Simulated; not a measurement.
**Computed properties of TiRh**

TiRh:
Space group P4/mmm (No. 123); a = b = 2.9656 Å, c = 3.4074 Å, α = β = γ = 90.00°

| atom | site | symmetry | x | y | z |
|---|---|---|---|---|---|
| Ti | 1d | 4/mmm | 0.5000 | 0.5000 | 0.5000 |
| Rh | 1a | 4/mmm | 0.0000 | 0.0000 | 0.0000 |

Space group P4/mmm (No. 123), L1₀ or tetragonal B2; conventional cell a = 2.966 Å, b = 2.966 Å, c = 3.407 Å, α = 90.00°, β = 90.00°, γ = 90.00°.

Method: plane-wave PAW PBE. Geometry: relaxed at this level of theory. Other levels are named where they apply.

Cell and energy:

```json
{
  "volume_per_atom": "14.98 Å³",
  "density": "8.35 g/cm³",
  "Formation energy from the elements (no fitted shifts)": "-0.74 eV/atom"
}
```

Electronic structure:

```json
{
  "electronic_character": "metallic (no gap)",
  "Density of states at the Fermi level": "1.4 states/eV per atom (mean over ±0.08 eV)"
}
```

Measured values beside these (the calculation is for a static lattice, so differences also hold thermal and zero-point effects unless the basis says static lattice):

```tsv
quantity	measured	PBE	basis and source
ΔH_f (eV/atom)	-0.77	-0.74	room temperature; 298 K; as given in Amanda Wang, Ryan Kingsbury, Matthew McDermott et al., Scientific Reports (2021), doi:10.1038/s41598-021-94550-5
```

The first step of the workflow began from a Materials Project structure, measured or hypothetical; the Crystallography Open Database files this formula in space group No. 123, but the cells were not matched. Its standing as an ambient phase is unchecked. The cell was relaxed with PBE under the symmetry of its start; its stability against distortions is not shown here. No spin polarisation was allowed. Axis ratios of metals converge slowly with the k-mesh, so a and c are less sure than the volume. The references are the lowest solids computed at this level, not always the standard phases. Spin–orbit coupling is left out wherever it is not named.

Potentials: the later of the program's two PAW sets.
